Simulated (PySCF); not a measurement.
# A workflow on C2H2F2 (vinylidene fluoride)

Wanted: a saddle-point search (HF/6-311G**), then vibrational wavenumbers, then a reaction path (HF/6-311G**), then the energy (HF/6-311G**), then a single-point energy (M06-2X/cc-pVDZ), then a single-point energy of C2H2F2 (vinylidene fluoride). The job is set up through a Python script.

The results are computed with PySCF 2.14.0.

**Measured values to compare with.**

From NIST CCCBDB, for the gas: dipole moment 1.38 D.

How close the calculation comes is told below.

**1. The molecule**

C2H2F2 has 6 atoms, charge 0, and is taken as a singlet. SMILES: `C=C(F)F`. The run starts from this shape.

Bond lengths: C1–C2 1.315 Å, C2–F3 1.313 Å, C2–F4 1.313 Å, C1–H5 1.079 Å. Angles: C1–C2–F3 125.2°, C1–C2–F4 125.2°, F3–C2–F4 109.6°, C2–C1–H5 119.7°. A long bond or contact: C2–H6 1.294 Å.

**2. A saddle-point search at HF/6-311G(d,p) (sfX2C, density fitting with def2-universal-jkfit, Cartesian functions) (run 1)**

File input.xyz:

```xyz
6
C2H2F2
C     -0.115900     0.471000    -0.544400
C      0.105000    -0.394600     0.420100
F     -0.454900    -0.363600     1.607600
F      0.919200    -1.422100     0.343000
H      0.394200     0.360600    -1.488400
H     -0.719328     0.588036     0.594806
```

File run.py:

```python
from pyscf import gto, scf
from pyscf.geomopt.geometric_solver import kernel as optimise

mol = gto.M(
    atom='input.xyz',
    spin=0,
    verbose=3,
    cart=True,
    max_memory=1860,
    charge=0,
    basis='6-311g**',
)

calc0 = scf.RHF(mol)
calc0 = calc0.x2c()
calc0 = calc0.density_fit(auxbasis='def2-universal-jkfit')
converged, mol_eq = optimise(calc0, maxsteps=60, transition=True, hessian=True)
print('converged:', converged)
print(mol_eq.tostring())

calc0.reset(mol_eq)
mol = mol_eq
calc0.kernel()
e_final = calc0.e_tot
print('E = %.10f Eh' % e_final)
```

Command:

```
$ OMP_NUM_THREADS=1 python run.py
```

Standard output:

```text
converged SCF energy = -275.830465519224

[... 56 lines left out ...]
WARN: Mole.unit (angstrom) is changed to Bohr
[... 20 lines left out ...]
Note: Free energy does not include contribution from imaginary mode(s)
[... 7 lines left out ...]
Ground State Electronic Energy    : E0                        =  -275.83046552 au (   -173086.2303 kcal/mol)
[... 40 lines left out ...]
converged SCF energy = -275.833917363174
[... 71 lines left out ...]
converged SCF energy = -275.82448970348
[... 71 lines left out ...]
converged SCF energy = -275.811611847554
[... 71 lines left out ...]
converged SCF energy = -275.824981274714
[... 71 lines left out ...]
converged SCF energy = -275.835773924862
[... 71 lines left out ...]
converged SCF energy = -275.838043120617
[... 71 lines left out ...]
converged SCF energy = -275.838314968881
[... 61 lines left out ...]
Converged! =D
[... 1 line left out ...]
converged: True
C          -0.02038207        0.33750710       -0.53633030
C           0.37694694       -0.60179018        0.16600003
F          -0.63095668       -0.13026890        1.61576807
F           0.94888638       -1.61699211        0.60741099
H           0.14958241        0.69627724       -1.52340216
H          -0.69139685        0.53179134        0.63019686
converged SCF energy = -275.83831669541
E = -275.8383166954 Eh
```

It took 92 s on 1 thread of Arm Neoverse V1, shared host; peak memory 0.65 GiB.

The path in brief:

```csv
step,energy from the first frame kept (eV),largest force (eV/Å)
0,0.0000,8.4206
1,-0.0491,8.4157
2,-0.0939,8.3919
3,-0.1078,8.3060
4,-0.0229,8.0282
5,0.1626,7.4550
6,0.3683,6.5614
7,0.5007,5.4378
8,0.5130,4.3311
9,0.4716,3.8160
10,0.3684,3.3206
11,0.1492,2.9336
12,-0.0285,2.4244
13,-0.0880,1.6752
14,-0.1444,0.8645
15,-0.1868,0.3979
16,-0.1988,0.2990
17,-0.2062,0.2328
18,-0.2113,0.1481
19,-0.2132,0.1275
20,-0.2136,0.1565
21,-0.2136,0.0605
22,-0.2136,0.0129
```

After the run. Bond lengths: C1–C2 1.238 Å, C2–F4 1.246 Å, C1–H5 1.064 Å. Angles: C1–C2–F4 165.1°, C2–C1–H5 136.9°. A long bond or contact: F3–H6 1.189 Å.

**3. The harmonic vibrations at HF/6-311G(d,p) (sfX2C, density fitting with def2-universal-jkfit, Cartesian functions) (run 2)**

File mol.xyz:

```xyz
6

C     -0.173060     0.886146    -1.112408
C      0.224269    -0.053151    -0.410078
F     -0.783635     0.418370     1.039690
F      0.796208    -1.068353     0.031333
H     -0.003096     1.244916    -2.099480
H     -0.844075     1.080430     0.054119
```

File run.py:

```python
import numpy
from pyscf import gto, scf, symm
from pyscf.hessian import thermo

system = gto.M(
    atom='mol.xyz',
    spin=0,
    verbose=4,
    max_memory=1860,
    cart=True,
    basis='6-311g**',
)

myscf = scf.RHF(system)
myscf = myscf.sfx2c1e()
myscf = myscf.density_fit(auxbasis='def2-universal-jkfit')
myscf.kernel()

e_tot = myscf.e_tot
print('E(%s) = %.9f' % ('HF', e_tot))
hess = myscf.Hessian().kernel()
modes = thermo.harmonic_analysis(system, hess)
print('frequencies (1/cm)', numpy.round(modes['freq_wavenumber'], 1))
symm.geom.TOLERANCE = 1e-3  # for the symmetry number
th = thermo.thermo(myscf, modes['freq_au'], 1200, 101325)
thermo.dump_thermo(system, th)
```

Command:

```
$ OMP_NUM_THREADS=1 python run.py
```

Standard output:

```text
PySCF version 2.14.0

[... 70 lines left out ...]
converged SCF energy = -275.838316695477
[... 18 lines left out ...]
Gibbs free energy [Eh] -275.95275
```

Run time: 48 s. Hardware: 1 thread of Arm Neoverse V1, shared host; peak memory 0.63 GiB.

**4. The intrinsic reaction coordinate at HF/6-311G(d,p) (sfX2C, density fitting with def2-universal-jkfit, Cartesian functions, path step 0.3 bohr*amu^0.5) (run 3)**

File mol.xyz:

```xyz
6
C2H2F2
C     -0.020382     0.337507    -0.536330
C      0.376947    -0.601790     0.166000
F     -0.630957    -0.130269     1.615768
F      0.948886    -1.616992     0.607411
H      0.149582     0.696277    -1.523402
H     -0.691397     0.531791     0.630197
```

File input.py:

```python
import numpy
from pyscf import gto
from pyscf.hessian import thermo

mol = gto.Mole()
mol.atom = 'mol.xyz'
mol.cart = True
mol.verbose = 3
mol.max_memory = 1860
mol.basis = '6-311g**'
mol.build()

mf = mol.RHF()
mf = mf.sfx2c1e()
mf = mf.density_fit(auxbasis='def2-universal-jkfit')
mf.kernel()
modes = thermo.harmonic_analysis(mol, mf.Hessian().kernel())
print('lowest modes (1/cm)', numpy.round(modes['freq_wavenumber'][:3], 1))
w = numpy.sqrt(mol.atom_mass_list(isotope_avg=True))[:, None]
mode = modes['norm_mode'][0] * w
mode /= numpy.linalg.norm(mode)
scanner = mf.nuc_grad_method().as_scanner()
x_ts, e_ts, ds = mol.atom_coords() * w, mf.e_tot, 0.3  # mass-weighted, bohr amu^1/2
path = []
for sign in (1, -1):
    x, e_old = x_ts + sign * ds * mode, e_ts
    for k in range(1, 13):
        e, g = scanner(mol.set_geom_(x / w, unit='bohr', inplace=False))
        if e > e_old:
            break
        path.append((sign * k * ds, e, x / w, g))
        d1 = -g / w / numpy.linalg.norm(g / w)
        g2 = scanner(mol.set_geom_((x + 0.5 * ds * d1) / w, unit='bohr', inplace=False))[1] / w  # midpoint rule
        x, e_old = x - ds * g2 / numpy.linalg.norm(g2), e
path.sort(key=lambda p: p[0])
print('s (bohr amu^1/2)   E - E(TS) (kcal/mol)')
for s, e, x, g in path:
    print('%7.2f %10.3f' % (s, (e - e_ts) * 627.5095))
for s, e, x, g in (path[0], path[-1]):
    print('end at s = %.2f' % s)
    print(mol.set_geom_(x, unit='bohr', inplace=False).tostring())
```

Command:

```
$ OMP_NUM_THREADS=1 python input.py
```

Standard output:

```text
converged SCF energy = -275.838316695572
lowest modes (1/cm) [  0. +2189.8j 328.6   +0.j  457.3   +0.j ]

WARN: Mole.unit (angstrom) is changed to bohr

converged SCF energy = -275.845318745812
--------------- DFsfX2C1eRHF_Scanner gradients ---------------
         x                y                z
0 C    -0.0159549155     0.0146195072     0.0109654225
1 C    -0.0155073663    -0.0055557546     0.0439458253
2 F     0.0188396842    -0.0167723519    -0.0136015269
3 F     0.0038443075    -0.0009469353    -0.0069819182
4 H     0.0012726266    -0.0016173556    -0.0001599379
5 H     0.0075056635     0.0102728903    -0.0341678649
----------------------------------------------

WARN: Mole.unit (angstrom) is changed to bohr

converged SCF energy = -275.851394245203
[... 38 lines left out ...]
converged SCF energy = -275.862135073988
[... 38 lines left out ...]
converged SCF energy = -275.876310820157
[... 38 lines left out ...]
converged SCF energy = -275.875652202698
[... 38 lines left out ...]
converged SCF energy = -275.862871387092
[... 38 lines left out ...]
converged SCF energy = -275.88965864568
[... 38 lines left out ...]
converged SCF energy = -275.913881470502
[... 38 lines left out ...]
converged SCF energy = -275.936198893552
[... 38 lines left out ...]
converged SCF energy = -275.955420256157
[... 38 lines left out ...]
converged SCF energy = -275.972812907716
[... 38 lines left out ...]
converged SCF energy = -275.98486303113
[... 38 lines left out ...]
converged SCF energy = -275.997920851312
[... 17 lines left out ...]
WARN: Mole.unit (angstrom) is changed to bohr

C          -0.01159703        0.33563296       -0.55295261
C           0.19701244       -0.51756118        0.42471395
F          -0.52348215       -0.22214094        1.53152755
F           0.93924076       -1.58932959        0.58216020
H           0.37648542        0.36416354       -1.46656592
H          -0.72279314        1.09278875       -0.24767103
end at s = 1.50

WARN: Mole.unit (angstrom) is changed to bohr

C           0.02013516        0.30923943       -0.57895960
C           0.42353328       -0.60437860        0.06652144
F          -0.66284574       -0.12383805        1.67597707
F           0.94006511       -1.61095066        0.61687526
H           0.05907754        0.81288915       -1.51809500
H          -0.87150917        0.54777801        1.00502776
```

It took 1.9 min on 1 thread of Arm Neoverse V1, shared host; peak memory 0.64 GiB.

The path in brief:

```csv
step,energy from the first frame kept (eV),largest force (eV/Å)
0,0.0000,3.9306
1,0.2015,4.1735
2,0.4365,4.1968
3,0.7154,5.1078
4,1.0026,5.7723
5,1.3413,6.1978
6,1.7240,6.3953
7,2.1330,6.3537
8,2.5646,6.0425
9,3.0256,5.4051
10,3.5210,4.3125
11,3.9831,2.5040
12,3.9987,2.4133
13,3.6746,3.1760
14,3.5411,2.9513
15,3.3386,3.4551
16,3.0987,3.3812
```

**5. The energy at HF/6-311G(d,p) (sfX2C, density fitting with def2-universal-jkfit, Cartesian functions) (run 4)**

File input.xyz:

```xyz
6

C     -0.115900     0.471000    -0.544400
C      0.105000    -0.394600     0.420100
F     -0.454900    -0.363600     1.607600
F      0.919200    -1.422100     0.343000
H      0.394200     0.360600    -1.488400
H     -0.805600     1.284800    -0.384200
```

File calc.py:

```python
from pyscf import gto

molecule = gto.M(
    atom='input.xyz',
    verbose=4,
    max_memory=1860,
    basis='6-311g**',
    spin=0,
    cart=True,
)

mf = molecule.RHF()
mf = mf.sfx2c1e()
mf = mf.density_fit(auxbasis='def2-universal-jkfit')
mf.kernel()

e_tot = mf.e_tot
print('Final energy', e_tot)
```

Command:

```
$ OMP_NUM_THREADS=1 python calc.py
```

Standard output:

```text
PySCF version 2.14.0

[INPUT] num. atoms = 6
[INPUT] num. electrons = 32
[INPUT] charge = 0
[INPUT] spin (= nelec alpha-beta = 2S) = 0
[INPUT] symmetry False subgroup None
[INPUT] Mole.unit = angstrom
[INPUT] Cartesian GTO integrals (6d 10f)
[INPUT] Symbol           X                Y                Z      unit          X                Y                Z       unit  Magmom
[INPUT]  1 C     -0.115900000000   0.471000000000  -0.544400000000 AA   -0.219019257837   0.890061004670  -1.028766902213 Bohr   0.0
[INPUT]  2 C      0.105000000000  -0.394600000000   0.420100000000 AA    0.198421243079  -0.745685928753   0.793873944930 Bohr   0.0
[INPUT]  3 F     -0.454900000000  -0.363600000000   1.607600000000 AA   -0.859636414065  -0.687104418892   3.037923717851 Bohr   0.0
[INPUT]  4 F      0.919200000000  -1.422100000000   0.343000000000 AA    1.737036253700  -2.687379521744   0.648176060726 Bohr   0.0
[INPUT]  5 H      0.394200000000   0.360600000000  -1.488400000000 AA    0.744930038304   0.681435240518  -2.812668363803 Bohr   0.0
[INPUT]  6 H     -0.805600000000   1.284800000000  -0.384200000000 AA   -1.522363365950   2.427920124841  -0.726032777058 Bohr   0.0

nuclear repulsion = 118.253191683
number of shells = 40
number of NR pGTOs = 144
number of NR cGTOs = 88
basis = 6-311g**
ecp = {}

******** <class 'pyscf.df.df_jk.DFsfX2C1eRHF'> ********
method = DFsfX2C1eRHF
initial guess = minao
damping factor = 0
level_shift factor = 0
DIIS = <class 'pyscf.scf.diis.CDIIS'>
diis_start_cycle = 1
diis_space = 8
diis_damp = 0
SCF conv_tol = 1e-09
SCF conv_tol_grad = None
SCF max_cycles = 50
direct_scf = False

******** <class 'pyscf.x2c.sfx2c1e.SpinFreeX2CHelper'> ********
approx = 1e
xuncontract = 1
Set gradient conv threshold to 3.16228e-05
Initial guess from minao.
******** <class 'pyscf.df.df.DF'> ********
auxbasis = def2-universal-jkfit
init E= -276.686805677696
  HOMO = -0.236525970028229  LUMO = 0.129598136458511  gap/eV = 9.96274
cycle= 1 E= -275.906864600169  delta_E= 0.78  |g|= 0.709  |ddm|=  1.9
  HOMO = -0.441356267629054  LUMO = 0.111260308871827  gap/eV = 15.03746
cycle= 2 E= -275.982003629794  delta_E= -0.0751  |g|= 0.416  |ddm|= 0.56
  HOMO = -0.397054708068932  LUMO = 0.1661485141044  gap/eV = 15.32554
cycle= 3 E= -276.008740119448  delta_E= -0.0267  |g|= 0.0532  |ddm|= 0.218
  HOMO = -0.390481958508893  LUMO = 0.170346608802076  gap/eV = 15.26092
cycle= 4 E= -276.009774084184  delta_E= -0.00103  |g|= 0.0158  |ddm|= 0.0539
  HOMO = -0.392624948683569  LUMO = 0.17038616450047  gap/eV = 15.32031
cycle= 5 E= -276.009879039777  delta_E= -0.000105  |g|= 0.0055  |ddm|= 0.0182
  HOMO = -0.392285733875337  LUMO = 0.169870135266687  gap/eV = 15.29704
cycle= 6 E= -276.009894043599  delta_E= -1.5e-05  |g|= 0.00166  |ddm|= 0.00787
  HOMO = -0.392031425672361  LUMO = 0.169925229537286  gap/eV = 15.29162
cycle= 7 E= -276.009895936617  delta_E= -1.89e-06  |g|= 0.000731  |ddm|= 0.00275
  HOMO = -0.392119999037753  LUMO = 0.169862193058002  gap/eV = 15.29231
cycle= 8 E= -276.00989617891  delta_E= -2.42e-07  |g|= 0.000157  |ddm|= 0.0012
  HOMO = -0.392091487184004  LUMO = 0.169856285912779  gap/eV = 15.29138
cycle= 9 E= -276.009896194409  delta_E= -1.55e-08  |g|= 4.52e-05  |ddm|= 0.000299
  HOMO = -0.392096937635785  LUMO = 0.16985181115769  gap/eV = 15.29140
cycle= 10 E= -276.009896195663  delta_E= -1.25e-09  |g|= 9.59e-06  |ddm|= 7.96e-05
  HOMO = -0.392097221846075  LUMO = 0.169850588190656  gap/eV = 15.29138
cycle= 11 E= -276.009896195719  delta_E= -5.64e-11  |g|= 1.18e-06  |ddm|= 1.69e-05
  HOMO = -0.392097147666927  LUMO = 0.169850511791097  gap/eV = 15.29137
Extra cycle  E= -276.009896195719  delta_E= -2.27e-13  |g|= 4.41e-07  |ddm|= 1.2e-06
converged SCF energy = -276.009896195719
Final energy -276.0098961957192
```

Run time: 1.3 s. Hardware: 1 thread of Arm Neoverse V1, shared host; peak memory 0.14 GiB.

[end of part 1 of 2]
